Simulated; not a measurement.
**H₂Cl (doublet): one geometry, many settings at distance H1–H2 along a hydrogen transfer = 0.926 Å**

What do other methods and options give for H₂Cl (doublet) at this geometry, and how long do they take?

Computed with an electronic-structure code, Gaussian basis. Level: the settings change from run to run.

7 further runs of the same task are left out: 7 that didn't finish.

## Step 1: What is computed

The geometry derives from fragments relaxed apart (PBE0/def2-TZVP) and kept rigid, so it is no stationary point. A hydrogen atom is moved between rigid fragments.

3 atoms, charge 0, spin multiplicity 2.

Atoms are counted from 1 here; the program's logs count them from 0.

Bond lengths: H2–Cl3 1.485 Å.

Geometry (Å):

```xyz
3
charge 0, multiplicity 2
H     0.0000    0.0000   -1.1123
H     0.0000    0.0000   -0.1863
Cl    0.0000    0.0000    1.2987
```

## Step 2: MP2 on ROHF/def2-SVPD

in.yaml

```yaml
crystal:
  periodic: [false, false, false]
  atoms:
    - {symbol: H, position_ang: [0.000000, 0.000000, -1.112333]}
    - {symbol: H, position_ang: [0.000000, 0.000000, -0.186333]}
    - {symbol: Cl, position_ang: [0.000000, 0.000000, 1.298667]}
basis:
  gaussian: {orbitals: def2-SVPD}
magnetization: {spin_polarized: false, initial_magnetization: 1}
correlation: {method: mp2, electrons: valence}
output: {forces: true}
```

On the command line:

```
dft run in.yaml --threads 1 --pin off --events-out ev --progress --plain --max-ram 2393MiB
```

Standard output:

```text
Functional definition: HF
  name "HF"
  cite "Fock, Z. Phys. 61, 126 (1930) doi:10.1007/BF01340294"
  parent pbe
  exchange = exact_x
  correlation = 0
405 factors; integrals over basis functions are off by at most 1.1e-3 eV
mean field evaluation 1: about -12527.9905 eV, gradient 9.3e0 eV
mean field evaluation 2: about -12527.9947 eV, gradient 9.3e0 eV
mean field evaluation 4: about -12528.4744 eV, gradient 9.3e-1 eV
mean field evaluation 8: about -12528.4828 eV, gradient 1.8e-1 eV
mean field evaluation 16: about -12525.1411 eV, gradient 2.0e1 eV
mean field evaluation 32: about -12528.4812 eV, gradient 7.1e-1 eV
mean field -12528.48482887 eV, -460.4133253489 hartree, gradient 2.6e-6 eV, S^2 0.750000; 3 other end points of the search recorded, 0 dependent functions left out
5 core orbitals not correlated: weight in the atoms' cores, before any rotation towards them, 1.000 or more for the frozen orbitals, at most 0.000 for the correlated occupied ones
reference -12528.48482887 eV, -460.4133253489 hartree; 5, 4 occupied and 33, 34 virtual orbitals, 405 factors
second order -4.72941499 eV of doubles, -0.14763641 eV of singles
the calculation of the forces begins
Total energy: -12533.36188027 eV, -460.5925536820 hartree
Atom 0 at     0.000000     0.000000    -1.112333 Å, force     0.000000    -0.000000     0.175784 eV/Å
Atom 1 at     0.000000     0.000000    -0.186333 Å, force    -0.000000     0.000000    -0.245943 eV/Å
Atom 2 at     0.000000     0.000000     1.298667 Å, force    -0.000000     0.000000     0.070159 eV/Å
Dipole moment:     0.000000     0.000000    -0.301442 e Å
```

Wall time 0.84 s (1 thread of Intel Xeon Platinum 8375C at 2.90GHz, shared host).

## Step 3: HF/cc-pVDZ

Changes to in.yaml since step 2:

```diff
@@ -7,5 +7,5 @@
 basis:
-  gaussian: {orbitals: def2-SVPD}
+  gaussian: {orbitals: cc-pVDZ}
 magnetization: {spin_polarized: false, initial_magnetization: 1}
-correlation: {method: mp2, electrons: valence}
-output: {forces: true}
+hamiltonian: {xc: hf}
+output: {forces: true, orbitals: {seedname: orbitals}}
```

The command is unchanged.

Standard output:

```text
Functional definition: HF
  name "HF"
  cite "Fock, Z. Phys. 61, 126 (1930) doi:10.1007/BF01340294"
  parent pbe
  exchange = exact_x
  correlation = 0
282 factors; integrals over basis functions are off by at most 1.0e-3 eV
mean field evaluation 1: about -12531.8675 eV, gradient 9.3e0 eV
mean field evaluation 2: about -12531.8775 eV, gradient 9.2e0 eV
mean field evaluation 4: about -12532.3478 eV, gradient 7.8e-1 eV
mean field evaluation 8: about -12532.3532 eV, gradient 6.9e-3 eV
mean field evaluation 16: about -12530.7618 eV, gradient 2.9e-1 eV
mean field -12532.35323564 eV, -460.5554866758 hartree, gradient 3.0e-5 eV, S^2 0.750000; 0 other end points of the search recorded, 0 dependent functions left out
the calculation of the forces begins
reference -12532.35323564 eV, -460.5554866758 hartree; 10, 9 occupied and 18, 19 virtual orbitals, 282 factors
Total energy: -12532.35323564 eV, -460.5554866758 hartree
Atom 0 at     0.000000     0.000000    -1.112333 Å, force     0.000000     0.000000    -0.012325 eV/Å
Atom 1 at     0.000000     0.000000    -0.186333 Å, force    -0.000000     0.000000     0.209804 eV/Å
Atom 2 at     0.000000     0.000000     1.298667 Å, force    -0.000000    -0.000000    -0.197479 eV/Å
Dipole moment:     0.000000    -0.000000    -0.355953 e Å
```

It took 0.21 s on 1 thread of Intel Xeon Platinum 8375C at 2.90GHz, shared host.

## Step 4: CCSD/cc-pVTZ

in.yaml

```yaml
crystal:
  periodic: [false, false, false]
  atoms:
    - {symbol: H, position_ang: [0.000000, 0.000000, -1.112333]}
    - {symbol: H, position_ang: [0.000000, 0.000000, -0.186333]}
    - {symbol: Cl, position_ang: [0.000000, 0.000000, 1.298667]}
basis:
  gaussian: {orbitals: cc-pVTZ}
magnetization: {spin_polarized: true, initial_magnetization: 1}
hamiltonian: {xc: {name: PBE0}}
correlation: {method: ccsd, electrons: outside_noble_gas}
```

The command is unchanged.

Standard output:

```text
Functional definition: PBE0
  name "PBE0"
  cite "Adamo & Barone, J. Chem. Phys. 110, 6158 (1999) doi:10.1063/1.478522"
  cite "Perdew, Burke & Ernzerhof, Phys. Rev. Lett. 77, 3865 (1996) doi:10.1103/PhysRevLett.77.3865"
  parent pbe
  parameter a = 0.25
  parameter kappa = 0.804
  parameter beta = 0.06672455060314922
  exchange = (1 - a)*pbe_x(kappa = kappa, mu = beta*pi^2/3) + a*exact_x
  correlation = pbe_c(beta = beta)
352 factors; integrals over basis functions are off by at most 7.3e-4 eV
mean field evaluation 1: about -12548.8962 eV, gradient 5.1e0 eV
mean field evaluation 2: about -12548.9033 eV, gradient 5.1e0 eV
mean field evaluation 4: about -12549.1011 eV, gradient 8.9e-1 eV
mean field evaluation 8: about -12549.1092 eV, gradient 2.5e-2 eV
mean field evaluation 16: about -12549.1093 eV, gradient 3.0e-6 eV
mean field -12549.10925114 eV, -461.1712588878 hartree, gradient 3.1e-6 eV, S^2 0.760191; 0 other end points of the search recorded, 0 dependent functions left out
5 core orbitals not correlated: weight in the atoms' cores, before any rotation towards them, 1.000 or more for the frozen orbitals, at most 0.000 for the correlated occupied ones
reference -12532.92554658 eV, -460.5765187146 hartree; 5, 4 occupied and 52, 53 virtual orbitals, 352 factors
second order -5.90279588 eV of doubles, -0.09611624 eV of singles
cycle   1  -6.38889276 eV  change   -3.9e-1 eV  update   4.5e-2
cycle   2  -6.54159127 eV  change   -1.5e-1 eV  update   1.5e-2
cycle   3  -6.56232587 eV  change   -2.1e-2 eV  update   6.0e-3
cycle   4  -6.56313002 eV  change   -8.0e-4 eV  update   2.6e-3
cycle   5  -6.56327355 eV  change   -1.4e-4 eV  update   8.5e-4
cycle   6  -6.56356265 eV  change   -2.9e-4 eV  update   3.3e-4
cycle   7  -6.56365979 eV  change   -9.7e-5 eV  update   1.6e-4
cycle   8  -6.56368084 eV  change   -2.1e-5 eV  update   5.2e-5
cycle   9  -6.56367748 eV  change    3.4e-6 eV  update   1.4e-5
cycle  10  -6.56368019 eV  change   -2.7e-6 eV  update   4.0e-6
Total energy: -12539.48922676 eV, -460.8177295125 hartree
```

Wall time 1.8 s (1 thread of Intel Xeon Platinum 8375C at 2.90GHz, shared host).

From the report: ⟨S²⟩ of the determinant 0.760 (pure doublet: 0.75); correlation -6.5637 eV; T1 0.007; largest double amplitude 0.06. The orbitals are Kohn-Sham ones, so correlation energy and T1 don't compare with those on Hartree-Fock orbitals.

## Step 5: HF/def2-SVP

Changes to in.yaml since step 4:

```diff
@@ -7,5 +7,5 @@
 basis:
-  gaussian: {orbitals: cc-pVTZ}
+  gaussian: {orbitals: def2-SVP}
 magnetization: {spin_polarized: true, initial_magnetization: 1}
-hamiltonian: {xc: {name: PBE0}}
-correlation: {method: ccsd, electrons: outside_noble_gas}
+hamiltonian: {xc: hf}
+output: {orbitals: {seedname: orbitals}}
```

Same command.

Standard output:

```text
Functional definition: HF
  name "HF"
  cite "Fock, Z. Phys. 61, 126 (1930) doi:10.1007/BF01340294"
  parent pbe
  exchange = exact_x
  correlation = 0
264 factors; integrals over basis functions are off by at most 1.4e-3 eV
mean field evaluation 1: about -12527.8070 eV, gradient 8.1e0 eV
mean field evaluation 2: about -12527.8078 eV, gradient 8.1e0 eV
mean field evaluation 4: about -12528.4854 eV, gradient 1.5e0 eV
mean field evaluation 8: about -12528.5191 eV, gradient 2.1e-4 eV
mean field -12528.51911935 eV, -460.4145855007 hartree, gradient 1.9e-5 eV, S^2 0.790138; 0 other end points of the search recorded, 0 dependent functions left out
reference -12528.51911935 eV, -460.4145855007 hartree; 10, 9 occupied and 18, 19 virtual orbitals, 264 factors
Total energy: -12528.51911935 eV, -460.4145855007 hartree
```

Run time: 0.12 s. Hardware: 1 thread of Intel Xeon Platinum 8375C at 2.90GHz, shared host.

From the report: ⟨S²⟩ of the determinant 0.790 (pure doublet: 0.75).

## Step 6: CCSDT on UHF/6-31G*

Changes to in.yaml since step 5:

```diff
@@ -7,5 +7,5 @@
 basis:
-  gaussian: {orbitals: def2-SVP}
+  gaussian: {orbitals: "6-31G*"}
 magnetization: {spin_polarized: true, initial_magnetization: 1}
-hamiltonian: {xc: hf}
-output: {orbitals: {seedname: orbitals}}
+correlation: {method: ccsdt, electrons: valence}
+output: {forces: true}
```

The command is unchanged.

Standard output:

```text
Functional definition: HF
  name "HF"
  cite "Fock, Z. Phys. 61, 126 (1930) doi:10.1007/BF01340294"
  parent pbe
  exchange = exact_x
  correlation = 0
362 factors; integrals over basis functions are off by at most 1.0e-7 eV
mean field evaluation 1: about -12531.0516 eV, gradient 8.7e0 eV
mean field evaluation 2: about -12531.0537 eV, gradient 8.7e0 eV
mean field evaluation 4: about -12531.8051 eV, gradient 1.6e0 eV
mean field evaluation 8: about -12531.8463 eV, gradient 3.6e-4 eV
mean field evaluation 16: about -12531.8439 eV, gradient 1.3e-1 eV
mean field evaluation 32: about -12530.0587 eV, gradient 6.6e-1 eV
mean field -12531.84632146 eV, -460.5368579230 hartree, gradient 2.9e-6 eV, S^2 0.793788; 1 other end points of the search recorded, 0 dependent functions left out
determinant -12531.84632146 eV, -460.5368579230 hartree, with singles and doubles -12536.08155397 eV, -460.6924998470 hartree
determinant -12530.06248977 eV, -460.4713033175 hartree, with singles and doubles -12534.16803695 eV, -460.6221793938 hartree
5 core orbitals not correlated: weight in the atoms' cores, before any rotation towards them, 1.000 or more for the frozen orbitals, at most 0.000 for the correlated occupied ones
reference -12531.84632146 eV, -460.5368579230 hartree; 5, 4 occupied and 13, 14 virtual orbitals, 362 factors
second order -3.62749862 eV of doubles, -0.00000000 eV of singles
cycle   1  -4.04801394 eV  change   -4.2e-1 eV  update   5.1e-2
cycle   2  -4.27594115 eV  change   -2.3e-1 eV  update   2.4e-2
cycle   3  -4.31947354 eV  change   -4.4e-2 eV  update   1.0e-2
cycle   4  -4.31688727 eV  change    2.6e-3 eV  update   3.8e-3
cycle   5  -4.31756722 eV  change   -6.8e-4 eV  update   8.3e-4
cycle   6  -4.31772544 eV  change   -1.6e-4 eV  update   2.6e-4
cycle   7  -4.31781182 eV  change   -8.6e-5 eV  update   1.0e-4
cycle   8  -4.31787109 eV  change   -5.9e-5 eV  update   4.3e-5
cycle   9  -4.31786263 eV  change    8.5e-6 eV  update   2.2e-5
cycle  10  -4.31786271 eV  change   -7.5e-8 eV  update   8.3e-6
cycle  11  -4.31786742 eV  change   -4.7e-6 eV  update   3.2e-6
cycle  12  -4.31786657 eV  change    8.5e-7 eV  update   9.9e-7
the calculation of the forces begins
Total energy: -12536.16418803 eV, -460.6955365928 hartree
Atom 0 at     0.000000     0.000000    -1.112333 Å, force    -0.000000    -0.000000     0.151917 eV/Å
Atom 1 at     0.000000     0.000000    -0.186333 Å, force     0.000000     0.000000    -0.796461 eV/Å
Atom 2 at     0.000000     0.000000     1.298667 Å, force     0.000000    -0.000000     0.644544 eV/Å
Dipole moment:    -0.000000     0.000000    -0.299464 e Å
```

Wall time 3.4 s (1 thread of Intel Xeon Platinum 8375C at 2.90GHz, shared host).

From the report: ⟨S²⟩ of the determinant 0.794 (pure doublet: 0.75); correlation -4.3179 eV; T1 0.014; largest double amplitude 0.09.

## Step 7: BCCD(T) on UHF/6-31++G**

Changes to in.yaml since step 6:

```diff
@@ -7,5 +7,5 @@
 basis:
-  gaussian: {orbitals: "6-31G*"}
+  gaussian: {orbitals: "6-31++G**", point_charges: [{charge: 1.00, position_ang: [4.571, -0.779, 0.972]}]}
 magnetization: {spin_polarized: true, initial_magnetization: 1}
-correlation: {method: ccsdt, electrons: valence}
-output: {forces: true}
+correlation: {method: bccd_t, electrons: outside_noble_gas}
+accuracy: high
```

The command is unchanged.

Standard output:

```text
Functional definition: HF
  name "HF"
  cite "Fock, Z. Phys. 61, 126 (1930) doi:10.1007/BF01340294"
  parent pbe
  exchange = exact_x
  correlation = 0
578 factors; integrals over basis functions are off by at most 3.0e-9 eV
mean field evaluation 1: about -12531.3794 eV, gradient 8.1e0 eV
mean field evaluation 2: about -12531.3860 eV, gradient 8.1e0 eV
mean field evaluation 4: about -12532.0937 eV, gradient 1.5e0 eV
mean field evaluation 8: about -12532.1281 eV, gradient 2.1e-4 eV
mean field evaluation 16: about -12531.3794 eV, gradient 8.1e0 eV
mean field evaluation 32: about -12530.2964 eV, gradient 1.4e-2 eV
mean field evaluation 64: about -12530.2963 eV, gradient 4.8e-3 eV
mean field -12532.12813060 eV, -460.5472142180 hartree, gradient 1.1e-8 eV, S^2 0.790251; 2 other end points of the search recorded, 0 dependent functions left out
determinant -12532.12813060 eV, -460.5472142180 hartree, with singles and doubles -12536.67348590 eV, -460.7142529442 hartree
determinant -12530.29636554 eV, -460.4798980938 hartree, with singles and doubles -12534.80159118 eV, -460.6454620821 hartree
determinant -12530.18944268 eV, -460.4759687512 hartree, with singles and doubles -12534.69778483 eV, -460.6416472691 hartree
5 core orbitals not correlated: weight in the atoms' cores, before any rotation towards them, 1.000 or more for the frozen orbitals, at most 0.000 for the correlated occupied ones
reference -12532.12813060 eV, -460.5472142180 hartree; 5, 4 occupied and 25, 26 virtual orbitals, 578 factors
second order -3.94837098 eV of doubles, -0.00000000 eV of singles
cycle   1  -4.53535394 eV  change   -9.8e-2 eV  update   1.8e-2
cycle   2  -4.54062419 eV  change   -5.3e-3 eV  update   4.9e-3
cycle   3  -4.54228825 eV  change   -1.7e-3 eV  update   2.3e-3
cycle   4  -4.54255945 eV  change   -2.7e-4 eV  update   5.5e-4
cycle   5  -4.54273315 eV  change   -1.7e-4 eV  update   2.0e-4
cycle   6  -4.54280718 eV  change   -7.4e-5 eV  update   9.0e-5
cycle   7  -4.54281863 eV  change   -1.1e-5 eV  update   5.3e-5
cycle   8  -4.54282580 eV  change   -7.2e-6 eV  update   3.7e-5
cycle   9  -4.54281811 eV  change    7.7e-6 eV  update   1.8e-5
cycle  10  -4.54281582 eV  change    2.3e-6 eV  update   5.9e-6
cycle  11  -4.54281453 eV  change    1.3e-6 eV  update   2.1e-6
cycle  12  -4.54281425 eV  change    2.9e-7 eV  update   8.5e-7
cycle  13  -4.54281443 eV  change   -1.9e-7 eV  update   3.7e-7
cycle  14  -4.54281470 eV  change   -2.7e-7 eV  update   1.7e-7
cycle  15  -4.54281479 eV  change   -8.3e-8 eV  update   7.2e-8
cycle  16  -4.54281475 eV  change    3.4e-8 eV  update   3.5e-8
cycle  17  -4.54281474 eV  change    1.4e-8 eV  update   1.9e-8
cycle  18  -4.54281466 eV  change    7.4e-8 eV  update   5.3e-8
cycle  19  -4.54281467 eV  change   -1.0e-8 eV  update   1.7e-8
cycle  20  -4.54281468 eV  change   -6.7e-9 eV  update   4.9e-9
cycle  21  -4.54281468 eV  change   -2.8e-9 eV  update   2.0e-9
cycle  22  -4.54281468 eV  change  -5.1e-11 eV  update  9.1e-10
perturbative correction -0.09064677 eV, -0.0033312074 hartree
Total energy: -12536.76159205 eV, -460.7174907857 hartree
```

Wall time 1.9 s (1 thread of Intel Xeon Platinum 8375C at 2.90GHz, shared host).

From the report: ⟨S²⟩ of the determinant 0.790 (pure doublet: 0.75); correlation -4.6335 eV; largest double amplitude 0.08.

## Step 8: CCSD on ROHF/pcseg-2

in.yaml

```yaml
crystal:
  periodic: [false, false, false]
  atoms:
    - {symbol: H, position_ang: [0.000000, 0.000000, -1.112333]}
    - {symbol: H, position_ang: [0.000000, 0.000000, -0.186333]}
    - {symbol: Cl, position_ang: [0.000000, 0.000000, 1.298667]}
basis:
  gaussian: {orbitals: pcseg-2}
magnetization: {spin_polarized: false, initial_magnetization: 1}
correlation: {method: ccsd, electrons: outside_noble_gas}
```

Launched as before.

Standard output:

```text
Functional definition: HF
  name "HF"
  cite "Fock, Z. Phys. 61, 126 (1930) doi:10.1007/BF01340294"
  parent pbe
  exchange = exact_x
  correlation = 0
368 factors; integrals over basis functions are off by at most 1.3e-3 eV
mean field evaluation 1: about -12532.1492 eV, gradient 9.2e0 eV
mean field evaluation 2: about -12532.1499 eV, gradient 9.1e0 eV
mean field evaluation 4: about -12532.6259 eV, gradient 1.0e0 eV
mean field evaluation 8: about -12532.6358 eV, gradient 6.5e-3 eV
mean field evaluation 16: about -12532.6291 eV, gradient 1.0e0 eV
mean field evaluation 32: about -12532.6267 eV, gradient 8.9e-1 eV
mean field evaluation 64: about -12531.0123 eV, gradient 1.1e-2 eV
mean field evaluation 96: about -12531.0082 eV, gradient 9.8e-1 eV
mean field -12532.63581426 eV, -460.5658712483 hartree, gradient 2.0e-6 eV, S^2 0.750000; 3 other end points of the search recorded, 0 dependent functions left out
determinant -12532.63581426 eV, -460.5658712483 hartree, with singles and doubles -12539.14166278 eV, -460.8049567718 hartree
determinant -12531.01225087 eV, -460.5062063942 hartree, with singles and doubles -12537.29787836 eV, -460.7371989438 hartree
5 core orbitals not correlated: weight in the atoms' cores, before any rotation towards them, 1.000 or more for the frozen orbitals, at most 0.000 for the correlated occupied ones
reference -12532.63581426 eV, -460.5658712483 hartree; 5, 4 occupied and 52, 53 virtual orbitals, 368 factors
second order -5.66503630 eV of doubles, -0.15315016 eV of singles
cycle   1  -6.44911404 eV  change   -2.1e-1 eV  update   1.2e-2
cycle   2  -6.46030515 eV  change   -1.1e-2 eV  update   2.8e-3
cycle   3  -6.46157795 eV  change   -1.3e-3 eV  update   1.0e-3
cycle   4  -6.46198252 eV  change   -4.0e-4 eV  update   4.3e-4
cycle   5  -6.46210031 eV  change   -1.2e-4 eV  update   2.0e-4
cycle   6  -6.46214967 eV  change   -4.9e-5 eV  update   7.5e-5
cycle   7  -6.46217457 eV  change   -2.5e-5 eV  update   2.4e-5
cycle   8  -6.46218419 eV  change   -9.6e-6 eV  update   7.3e-6
Total energy: -12539.09799845 eV, -460.8033521372 hartree
```

It took 2 s on 1 thread of Intel Xeon Platinum 8375C at 2.90GHz, shared host.

From the report: correlation -6.4622 eV; T1 0.023; largest double amplitude 0.06.

## Step 9: All runs side by side

Where basis and cores are those of an earlier UCCSDT(Q)/cc-pVTZ run (-12539.8111 eV), and the state is the same kind, the miss against it is given.

| level | correlated | functions | energy (eV) | from UCCSDT(Q) (meV) | time |
| --- | --- | --- | --- | --- | --- |
| MP2 on ROHF/def2-SVPD | valence | 43 | -12533.3619 |  | 0.84 s |
| HF/cc-pVDZ |  | 28 | -12532.3532 |  | 0.21 s |
| CCSD/cc-pVTZ (on PBE0 orbitals) | outside noble gas | 62 | -12539.4892 | 321.9 | 1.8 s |
| HF/def2-SVP |  | 28 | -12528.5191 |  | 0.12 s |
| CCSDT on UHF/6-31G* | valence | 23 | -12536.1642 |  | 3.4 s |
| BCCD(T) on UHF/6-31++G** (beside a point charge) | outside noble gas | 35 | -12536.7616 |  | 1.9 s |
| CCSD on ROHF/pcseg-2 | outside noble gas | 62 | -12539.0980 |  | 2 s |

## Step 10: Outcome

| quantity | value |
| --- | --- |
| runs | 7 |
| quickest | HF/def2-SVP, 0.12 s |
| slowest | CCSDT on UHF/6-31G*, 3.4 s |

What this shows: Total energies in different bases, with other cores or another treatment of relativity can't be set against each other. CCSDT on UHF/6-31G* took 28 times as long as HF/def2-SVP; the jobs differ in more than the method. Cores frozen from Kohn-Sham orbitals shift the total energy.
